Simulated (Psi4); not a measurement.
# NS (Mononitrogen monosulfide), step by step

We compute a geometry optimisation (U-r2SCAN-3c/def2-mTZVPP), then vibrational wavenumbers, then a single-point energy (USCS-MP2/aug-cc-pVDZ) of NS (Mononitrogen monosulfide). 

Program for the calculation: Psi4 1.11.

**What was measured.**

NIST CCCBDB quotes, for the gas: dipole moment 1.81 D.

How close the calculation comes is told below.

## (1) The system as given

The species is NS (2 atoms), meant as a doublet with charge 0. SMILES: `[N]=S`. The coordinates come from a PBE0-D4/def2-TZVP relaxation. The run starts from this shape.

Bond lengths: N1–S2 1.486 Å.

## (2) A structure relaxation at U-r2SCAN-3c/def2-mTZVPP (density fitting) (run 1)

Contents of ns.xyz:

```xyz
2
NS
N      0.000000     0.000000    -0.011220
S      0.000000     0.000000     1.474400
```

Contents of run.py:

```python
import psi4

psi4.set_memory(1600000000)
psi4.set_num_threads(1)
psi4.core.set_output_file('psi4.out', False)

with open('ns.xyz') as f:
    atoms = ''.join(f.readlines()[2:])
geom = psi4.geometry('0 2\n' + atoms + 'symmetry c1')

psi4.set_options(dict(reference='uks', geom_maxiter=60))

energy_value, wavefunction = psi4.optimize("r2scan-3c", molecule=geom, return_wfn=True)
print('E =', round(energy_value, 9))
geom.save_xyz_file('final.xyz', False)
for k, v in sorted(psi4.core.scalar_variables().items()):
    print(f'{k:45s} {v:18.10f}')
```

Launch:

```sh
$ python run.py
```

psi4.out:

```text
[...]
  Running in c1 symmetry.
[...]
  Nuclear repulsion =   39.894352253631489
[...]
  Multiplicity = 2
[...]
  Nalpha       = 12
  Nbeta        = 11
[...]
    Number of basis functions: 51
[...]
   @DF-UKS iter   1:  -452.53456497492090    4.53791e-02   1.55567e-02 DIIS/ADIIS
[...]
   @DF-UKS iter   8:  -452.82877071056583   -4.77485e-12   8.06501e-09 DIIS
[...]
   @S^2 Observed:                7.567705117E-01
[...]
    Orbital Energies [Eh]
    ---------------------
    Alpha Occupied:
       1A    -88.640214     2A    -14.243528     3A     -7.932476
       4A     -5.878312     5A     -5.876322     6A     -5.873393
       7A     -0.909944     8A     -0.580985     9A     -0.380532
      10A     -0.372236    11A     -0.362659    12A     -0.193303
    Alpha Virtual:
      13A     -0.171938    14A      0.028631    15A      0.187582
      16A      0.229836    17A      0.233234    18A      0.246325
      19A      0.256495    20A      0.302932    21A      0.353584
      22A      0.356983    23A      0.359152    24A      0.415662
      25A      0.424421    26A      0.536835    27A      0.539475
[...]
  @DF-UKS Final Energy:  -452.82877071056583
   => Energetics <=
    Nuclear Repulsion Energy =             39.2300221881875899
    One-Electron Energy =                -701.3164411870302501
    Two-Electron Energy =                 241.6768341935049307
    DFT Exchange-Correlation Energy =     -32.4218298282965307
    Empirical Dispersion Energy =           0.0026439230684559
    VV10 Nonlocal Energy =                  0.0000000000000000
    Total Energy =                       -452.8287707105658342
  UHF NO Occupations:
  HONO-2 :   10  A 1.9993794
  HONO-1 :   11  A 1.9982449
[...]
 Multipole Moments:
 ------------------------------------------------------------------------------------
     Multipole            Electronic (a.u.)      Nuclear  (a.u.)        Total (a.u.)
 ------------------------------------------------------------------------------------
 L = 1.  Multiply by 2.5417464519 to convert [e a0] to [Debye]
 Dipole X            :          0.0000000            0.0000000            0.0000000
 Dipole Y            :          0.0000000            0.0000000            0.0000000
 Dipole Z            :          0.6554491            0.0151945            0.6706435
 Magnitude           :                                                    0.6706435
[...]
  -Total Gradient:
     Atom            X                  Y                   Z
    ------   -----------------  -----------------  -----------------
       1        0.000000000000    -0.000000000000     0.000775378486
       2        0.000000000001     0.000000000000     0.000702012441
[...]
    Final optimized geometry and variables:
    Molecular point group: c1
    Full point group: C_inf_v
    Geometry (in Angstrom), charge = 0, multiplicity = 2:
    N            0.000000000000     0.000000000000    -1.050626288635
    S            0.000000000000     0.000000000000     0.460151536336
[...]
```

Standard output:

```text
Some dependencies such as QCElemental have not yet finished migration to pydantic v2. If issues are encountered please downgrade pydantic or upgrade QCElemental as appropriate
Optimizer: Optimization complete!
E = -452.828770711
CURRENT ENERGY                                   -452.8287707106
CURRENT REFERENCE ENERGY                         -452.8287707106
DD SOLVATION ENERGY                                 0.0000000000
DFT FUNCTIONAL TOTAL ENERGY                      -452.8314146336
DFT TOTAL ENERGY                                 -452.8287707106
DFT VV10 ENERGY                                     0.0000000000
DFT XC ENERGY                                     -32.4218298283
DISPERSION CORRECTION ENERGY                       -0.0001943883
GRID ELECTRONS ALPHA                               12.0000000902
GRID ELECTRONS BETA                                10.9999999386
GRID ELECTRONS TOTAL                               23.0000000289
NUCLEAR REPULSION ENERGY                           39.2300221882
ONE-ELECTRON ENERGY                              -701.3164411870
OPTIMIZATION ITERATIONS                             4.0000000000
PCM POLARIZATION ENERGY                             0.0000000000
PE ENERGY                                           0.0000000000
R2SCAN3C DISPERSION CORRECTION ENERGY              -0.0001943883
SCF ITERATION ENERGY                             -452.8287707106
SCF ITERATIONS                                      8.0000000000
SCF TOTAL ENERGY                                 -452.8287707106
TWO-ELECTRON ENERGY                               241.6768341935
XC GRID RADIAL POINTS                              75.0000000000
XC GRID SPHERICAL POINTS                          302.0000000000
XC GRID TOTAL POINTS                            42402.0000000000
```

It took 13 s on 1 thread of Intel Xeon 6975P-C (Granite Rapids), shared host; peak memory 0.38 GiB.

The path in brief:

| step | energy from the first frame kept (eV) | largest force (eV/Å) |
| --- | --- | --- |
| 0 | 0.0000 | 1.5110 |
| 1 | -0.0174 | 0.4031 |
| 2 | -0.0187 | 0.0639 |
| 3 | -0.0187 | 0.0399 |

After the run. Bond lengths: N1–S2 1.511 Å.

## (3) Vibrational wavenumbers at U-r2SCAN-3c/def2-mTZVPP (density fitting) (run 2)

Contents of calc.inp:

```
memory 1600 mb

molecule {
  0 2
  N      0.000000     0.000000    -0.028715
  S      0.000000     0.000000     1.482063
}

set reference uks
set t 600.0
set rotational_symmetry_number 1

energy_value = freq('r2scan-3c')
```

Launch:

```sh
$ psi4 calc.inp calc.out -n 1
```

calc.out, shortened:

```text
[...]
  Running in c2v symmetry.
[...]
  Nuclear repulsion =   39.230017643254008
[...]
  Multiplicity = 2
[...]
  Nalpha       = 12
  Nbeta        = 11
[...]
    Number of basis functions: 51
[...]
   @DF-UKS iter   1:  -452.53981131129558    3.17534e-03   2.63928e-02 ADIIS/DIIS
[...]
  Running in cs symmetry.
[...]
   @DF-UKS iter  13:  -452.82877071181900   -1.21645e-11   7.58225e-09 DIIS
[...]
   @S^2 Observed:                7.567705199E-01
[...]
  @DF-UKS Final Energy:  -452.82877071181900
   => Energetics <=
    Nuclear Repulsion Energy =             39.2300114651056973
    One-Electron Energy =                -701.3164185221935440
    Two-Electron Energy =                 241.6768219712368762
    DFT Exchange-Correlation Energy =     -32.4218295499379607
    Empirical Dispersion Energy =           0.0026439239699073
    VV10 Nonlocal Energy =                  0.0000000000000000
    Total Energy =                       -452.8287707118190042
  UHF NO Occupations:
  HONO-2 :    2App 1.9993794
  HONO-1 :    9 Ap 1.9982450
[...]
 Multipole Moments:
[...]
  -Total Gradient:
     Atom            X                  Y                   Z
    ------   -----------------  -----------------  -----------------
       1        0.000000000000     0.000000434950     0.000775005365
       2        0.000000000000     0.000000394182     0.000702362495
[...]
  ==> Harmonic Vibrational Analysis <==
[...]
  Freq [cm^-1]                1231.6597
[...]
  IR activ [km/mol]             8.5436
[...]
  Total E_0, Enthalpy at 0 [K]                                                         -452.82596478 [Eh]
[...]
  Total H, Enthalpy at  600.00 [K]                                                     -452.81900567 [Eh]
[...]
  Total G, Gibbs energy at  600.00 [K]                                                 -452.87370624 [Eh]
[...]
```

It took 15 s on 1 thread of Intel Xeon 6975P-C (Granite Rapids), shared host; peak memory 0.38 GiB.

## (4) The energy at USCS-MP2/aug-cc-pVDZ (density fitting) (run 3)

Contents of run.py:

```python
import psi4

psi4.set_memory(1600000000)
psi4.set_num_threads(1)
psi4.set_output_file('run.log', False)

geom = psi4.geometry("""
0 2
N      0.00000000     0.00000000    -0.05426349
S      0.00000000     0.00000000     2.80069317
units bohr
symmetry c1
""")

psi4.set_options({
    'basis': 'aug-cc-pVDZ',
    'reference': 'uhf',
    'freeze_core': 'true',
})

energy_value, wavefunction = psi4.energy("scs-mp2", molecule=geom, return_wfn=True)
print(f'scs-mp2 energy: {energy_value:.10f} Eh')
for k, v in sorted(psi4.core.scalar_variables().items()):
    print(f'{k:45s} {v:18.10f}')
```

Launch:

```sh
$ python run.py
```

run.log:

```text
[...]
  Running in c1 symmetry.
[...]
  Nuclear repulsion =   39.230017593331873
[...]
  Multiplicity = 2
[...]
  Nalpha       = 12
  Nbeta        = 11
[...]
    Number of basis functions: 50
[...]
   @UHF iter   1:  -451.84361583815434   -5.84628e-01   6.51544e-03 DIIS/ADIIS
[...]
   @UHF iter  19:  -451.91703054759915   -1.02318e-12   8.20007e-09 DIIS
[...]
   @S^2 Observed:                8.106812949E-01
[...]
    Orbital Energies [Eh]
    ---------------------
    Alpha Occupied:
       1A    -92.041053     2A    -15.689733     3A     -9.042149
       4A     -6.724725     5A     -6.724205     6A     -6.721214
       7A     -1.255989     8A     -0.838599     9A     -0.619212
      10A     -0.568403    11A     -0.496353    12A     -0.372379
    Alpha Virtual:
      13A      0.015189    14A      0.073614    15A      0.102596
      16A      0.110308    17A      0.110650    18A      0.176043
      19A      0.196659    20A      0.211973    21A      0.240741
      22A      0.339639    23A      0.339886    24A      0.353315
      25A      0.455827    26A      0.475630    27A      0.631482
[...]
  @UHF Final Energy:  -451.91703054759915
   => Energetics <=
    Nuclear Repulsion Energy =             39.2300175933318727
    One-Electron Energy =                -700.8579388776468022
    Two-Electron Energy =                 209.7108907367157258
    Total Energy =                       -451.9170305475991540
  UHF NO Occupations:
  HONO-2 :   10  A 1.9911208
  HONO-1 :   11  A 1.9811568
  HONO-0 :   12  A 1.0000000
  LUNO+0 :   13  A 0.0188432
  LUNO+1 :   14  A 0.0088792
[...]
 Multipole Moments:
 ------------------------------------------------------------------------------------
     Multipole            Electronic (a.u.)      Nuclear  (a.u.)        Total (a.u.)
 ------------------------------------------------------------------------------------
 L = 1.  Multiply by 2.5417464519 to convert [e a0] to [Debye]
 Dipole X            :          0.0000000            0.0000000            0.0000000
 Dipole Y            :         -0.0000000            0.0000000           -0.0000000
 Dipole Z            :          0.5918845            0.0151945            0.6070790
 Magnitude           :                                                    0.6070790
[...]
	SCS-MP2 Total Energy (a.u.)        :  -452.19606146592440
	SOS-MP2 Total Energy (a.u.)        :  -452.19098463851225
	SCSN-MP2 Total Energy (a.u.)       :  -452.05510370402948
[...]
	SOS-PI-MP2 Total Energy (a.u.)     :  -452.21205803012094
[...]
	MP2 Total Energy (a.u.)            :  -452.20621512074882
[...]
```

The script printed:

```text
scs-mp2 energy: -452.1960614659 Eh
CURRENT CORRELATION ENERGY                         -0.2790309183
CURRENT ENERGY                                   -452.1960614659
CURRENT REFERENCE ENERGY                         -451.9170305476
DD SOLVATION ENERGY                                 0.0000000000
HF KINETIC ENERGY                                 451.7475333294
HF POTENTIAL ENERGY                              -903.6645638769
HF TOTAL ENERGY                                  -451.9170305476
HF VIRIAL RATIO                                     2.0003752034
MP2 CORRELATION ENERGY                             -0.2891845731
MP2 DOUBLES ENERGY                                 -0.2891845731
MP2 OPPOSITE-SPIN CORRELATION ENERGY               -0.2107339161
MP2 SAME-SPIN CORRELATION ENERGY                   -0.0784506571
MP2 SINGLES ENERGY                                  0.0000000000
MP2 TOTAL ENERGY                                 -452.2062151207
NUCLEAR REPULSION ENERGY                           39.2300175933
ONE-ELECTRON ENERGY                              -700.8579388776
PCM POLARIZATION ENERGY                             0.0000000000
PE ENERGY                                           0.0000000000
SCF ITERATION ENERGY                             -451.9170305476
SCF ITERATIONS                                     19.0000000000
SCF TOTAL ENERGY                                 -451.9170305476
SCS(N)-MP2 CORRELATION ENERGY                      -0.1380731564
SCS(N)-MP2 TOTAL ENERGY                          -452.0551037040
SCS-MP2 CORRELATION ENERGY                         -0.2790309183
SCS-MP2 TOTAL ENERGY                             -452.1960614659
SCS-MP2-VDW CORRELATION ENERGY                     -0.3089647411
SCS-MP2-VDW TOTAL ENERGY                         -452.2259952887
SOS-MP2 CORRELATION ENERGY                         -0.2739540909
SOS-MP2 TOTAL ENERGY                             -452.1909846385
SOS-PI-MP2 CORRELATION ENERGY                      -0.2950274825
SOS-PI-MP2 TOTAL ENERGY                          -452.2120580301
TWO-ELECTRON ENERGY                               209.7108907367
```

It took 2 s on 1 thread of Intel Xeon 6975P-C (Granite Rapids), shared host; peak memory 0.28 GiB.

## (5) Outcome

```
                                                                               quantity             value
                                run 1, U-r2SCAN-3c/def2-mTZVPP: total energy at the end     -452.82877 Eh
                                          run 1, U-r2SCAN-3c/def2-mTZVPP: dipole moment            1.70 D
                     run 1, U-r2SCAN-3c/def2-mTZVPP: HOMO energy (highest over α and β)          -5.26 eV
                      run 1, U-r2SCAN-3c/def2-mTZVPP: LUMO energy (lowest over α and β)          -4.68 eV
                                            run 1, U-r2SCAN-3c/def2-mTZVPP: bond length           1.511 Å
                                                   run 1, U-r2SCAN-3c/def2-mTZVPP: ⟨S²⟩             0.757
                                    run 2, U-r2SCAN-3c/def2-mTZVPP: harmonic wavenumber         1232 cm⁻¹
                                      run 2, U-r2SCAN-3c/def2-mTZVPP: zero-point energy        7.4 kJ/mol
 run 2, U-r2SCAN-3c/def2-mTZVPP: ideal-gas entropy at 600 K (symmetry number 1 as used)  57.2 cal/(mol K)
                                              run 3, USCS-MP2/aug-cc-pVDZ: total energy     -452.19606 Eh
run 3, USCS-MP2/aug-cc-pVDZ: HOMO energy (Hartree–Fock orbitals) (highest over α and β)         -10.13 eV
 run 3, USCS-MP2/aug-cc-pVDZ: LUMO energy (Hartree–Fock orbitals) (lowest over α and β)           0.39 eV
               run 3, USCS-MP2/aug-cc-pVDZ: correlation energy (6 core orbitals frozen)        -279.0 mEh
                         run 3, USCS-MP2/aug-cc-pVDZ: ⟨S²⟩ of the reference determinant             0.811
```

The optimisation (run 1, U-r2SCAN-3c/def2-mTZVPP) took 4 steps and changed the energy by -0.019 eV. At U-r2SCAN-3c/def2-mTZVPP: The measured dipole moment is 1.81 D (NIST CCCBDB); the computed value is 0.11 D (6 %) too low. The one mode (run 2, U-r2SCAN-3c/def2-mTZVPP) is real, so the shape is a minimum at this level.
